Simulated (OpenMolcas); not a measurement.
# U-r2SCAN/aug-cc-pVDZ run of OH (SMILES [OH])

What is the vertical electron affinity of OH at U-r2SCAN/aug-cc-pVDZ? 

Program for the calculation: OpenMolcas 26.06.

**What is known from experiment.**

The best established values for the free radical concern the A ²Σ⁺–X ²Π transition. Comb-referenced laser-induced fluorescence on a cold molecular beam puts the v = 0 origin of A at 971954529.2 MHz for ¹⁶OH and at 973940524.8 MHz for ¹⁶OD, the latter with errors of 0.021 and 0.062 MHz [1]. These are origins of an effective Hamiltonian written in N². The stretch is softer in A than in X, so zero-point energy lowers the origin by roughly 280 cm⁻¹ in OH and 200 cm⁻¹ in OD relative to the difference between the potential minima.

For OD, a fit to earlier term values gives 32528.873 cm⁻¹, counted from the lowest X level [2]. This is about 42 cm⁻¹ above the beam value because the zero of energy differs.

The rotational constants of A (v = 0) are 508601.5809 ± 0.0053 MHz for OH and 271124.841 ± 0.013 MHz for OD [1]. For X (v = 0), a global fit from earlier work gives 555661.4693 and 296158.6891 MHz [1], while another set based on earlier data has 18.5504 and 9.8831 cm⁻¹ [2]. The two OH values differ by about 0.016 cm⁻¹, probably through the form of the Hamiltonian. The spin-orbit constant of X in OH, also from earlier data, is −139.0746 cm⁻¹ [2].

Hyperfine constants of A (v = 0) come from fits that join the beam lines to earlier splittings. For the proton, b_F is 772.077 ± 0.026 MHz and c is 161.732 ± 0.068 MHz; for the deuteron they are 118.468 ± 0.020 and 24.863 ± 0.056 MHz, with eQq₀ = 0.277 ± 0.026 MHz [1]. The ratios of H to D, near 6.5, are those expected from the nuclear moments.

The D ²Σ⁻ state was measured by vacuum-ultraviolet Fourier-transform absorption in discharges through water vapour and helium. Counted from the lowest X level, its v = 0 and v = 1 origins are 81798.3457 ± 0.0084 and 84361.745 ± 0.033 cm⁻¹ in OH, and 81904.8700 ± 0.0092 and 83813.5024 ± 0.0059 cm⁻¹ in OD [2]. The vibrational intervals are thus 2563.40 and 1908.63 cm⁻¹. In OD, B is 8.22893 ± 0.00045 cm⁻¹ for v = 0 and 8.0568 ± 0.0059 cm⁻¹ for v = 1 [2].

Matrix values are less direct. The OH stretch lies at 3548.5 cm⁻¹ in irradiated, carbon-doped solid argon at 10 K [4]. A harmonic frequency for the free radical should be roughly 190 cm⁻¹ higher, mostly through anharmonicity, with some 20 cm⁻¹ due to the matrix. In solid neon at 7 K, OH from photolysed trace water shows sharp lines at 308 and 283 nm [3], which match the 0–0 and 1–0 bands of A–X.

The most doubtful value for structural comparison is B = 15.201 ± 0.014 cm⁻¹ for D (v = 0) in OH, a locally perturbed level fitted with higher-order terms [2]. It is about two per cent below what mass scaling from OD gives.

Sources

[1] "Precision spectra of $A\, ^2\Sigma^+,v'=0 \leftarrow X\, ^2\Pi_{3/2},v''=0,J''=3/2$ transitions in $^{16}$OH and $^{16}$OD" (2018, arXiv:1805.10194)
[2] "High-resolution one-photon absorption spectroscopy of the $D\,{}^2\Sigma^- \leftarrow X\,{}^2\Pi$ system of radical OH and OD" (2017, arXiv:1709.02509)
[3] "Can neutral and ionized PAHs be carriers of the UV extinction bump and the diffuse interstellar bands?" (2011, arXiv:1108.2972)
[4] "Laboratory experiments on the low temperature formation of carbonaceous grains in the ISM" (2017, arXiv:1710.08445)

This is context; the session makes no direct comparison.

### 1 The structure to begin with

OH: 2 atoms, total charge 0, spin state doublet. As SMILES, `[OH]`. The coordinates come from a GFN2-xTB relaxation.

Bond lengths: O1–H2 0.963 Å.

### 2 A single-point energy at U-r2SCAN/aug-cc-pVDZ

Contents of job.input:

```
&gateway
 baslib = $CurrDir
 coord
 2
 angstrom
 O        0.411770      -0.131830       0.212430
 H       -0.411770       0.131830      -0.212430
 basis = aug-cc-pVDZ
 group = NoSym

&seward
 gridinput
 Grid=UltraFine
 End of Grid

&scf
 uhf
 spin = 2
 ksdft = 2
 1.0 MGGA_X_R2SCAN
 1.0 MGGA_C_R2SCAN
 prorbitals = 0
```

The basis set aug-cc-pVDZ is read from a file made from the Basis Set Exchange's data (not shown).

The run is started by

```
export MOLCAS_MEM=1860
pymolcas job.input > job.log
```

The program printed:

```text
--- Start Module: gateway ---
[...]
--- Stop Module: gateway /rc=_RC_ALL_IS_WELL_ ---
--- Start Module: seward ---
[...]
      Basis functions           32
--- Stop Module: seward /rc=_RC_ALL_IS_WELL_ ---
--- Start Module: scf ---
[...]
       Convergence after  10 Iterations
[...]
::    Total KS-DFT energy                             -75.7096948190
[...]
      Total spin, S                                     0.5017529774
[...]
      Total electronic charge=    9.000000
      Total            charge=   -0.000000
[...]
      Dipole Moment (debye):
      Origin of the operator (angstrom)=    0.3630   -0.1162    0.1872
                   X= -1.3977E+00               Y=  4.4749E-01               Z= -7.2108E-01           Total=  1.6352E+00
      Quadrupole Moment (debye*angstrom):
[...]
--- Stop Module: scf /rc=_RC_ALL_IS_WELL_ ---
[...]
```

Run time: 5.1 s. Hardware: 1 thread of Arm Neoverse V2, shared host; peak memory 0.37 GiB.

### 3 The singlet anion, same level

Contents of job.inp:

```
&GATEWAY
 BasLib = $CurrDir
 Coord
 2
 angstrom
 O        0.411770      -0.131830       0.212430
 H       -0.411770       0.131830      -0.212430
 Basis = aug-cc-pVDZ
 Group = NoSym

&SEWARD
 GridInput
 Grid=UltraFine
 End of Grid

&SCF
 Charge = -1
 KSDFT = 2
 1.0 MGGA_X_R2SCAN
 1.0 MGGA_C_R2SCAN
 PrOrbitals = 0
```

The basis set aug-cc-pVDZ is read from a file made from the Basis Set Exchange's data (not shown).

The run is started by

```
export MOLCAS_MEM=1860
pymolcas job.inp > job.log
```

The program printed:

```text
--- Start Module: gateway ---
[...]
--- Stop Module: gateway /rc=_RC_ALL_IS_WELL_ ---
--- Start Module: seward ---
[...]
      Basis functions           32
--- Stop Module: seward /rc=_RC_ALL_IS_WELL_ ---
--- Start Module: scf ---
[...]
       Convergence after  15 Iterations
[...]
::    Total KS-DFT energy                             -75.7705766684
[...]
      Total spin, S                                     0.0000000000
[...]
      Total electronic charge=   10.000000
      Total            charge=   -1.000000
[...]
      Dipole Moment (debye):
      Origin of the operator (angstrom)=    0.3630   -0.1162    0.1872
                   X= -1.0055E+00               Y=  3.2192E-01               Z= -5.1874E-01           Total=  1.1763E+00
      Center of Charge (angstrom)
[...]
--- Stop Module: scf /rc=_RC_ALL_IS_WELL_ ---
[...]
```

It took 4.5 s on 1 thread of Arm Neoverse V2, shared host; peak memory 0.37 GiB.

### 4 What came out

At U-r2SCAN/aug-cc-pVDZ:

```
                                                            quantity         value
                                            doublet OH: total energy  -75.70969 Eh
                                           doublet OH: dipole moment        1.64 D
                      doublet OH: HOMO energy (highest over α and β)      -7.71 eV
                       doublet OH: LUMO energy (lowest over α and β)      -5.46 eV
                                                    doublet OH: ⟨S²⟩         0.754
                                         singlet anion: total energy  -75.77058 Eh
                                          singlet anion: HOMO energy       2.09 eV
                                          singlet anion: LUMO energy       4.44 eV
singlet anion: HOMO–LUMO gap (to an unbound level, set by the basis)       2.34 eV
                   vertical electron affinity (to the singlet anion)      1.657 eV
```

What this shows: This program's gradients are faulty for this kind of reference, so any forces in the log (doublet OH) can't be trusted; the energy can. At fixed nuclei the extra electron is bound by 1.66 eV (38 kcal/mol). The HOMO (singlet anion) lies at positive energy, 2.09 eV, as semi-local functionals often give for anions; only total energies tell whether the electron is bound.
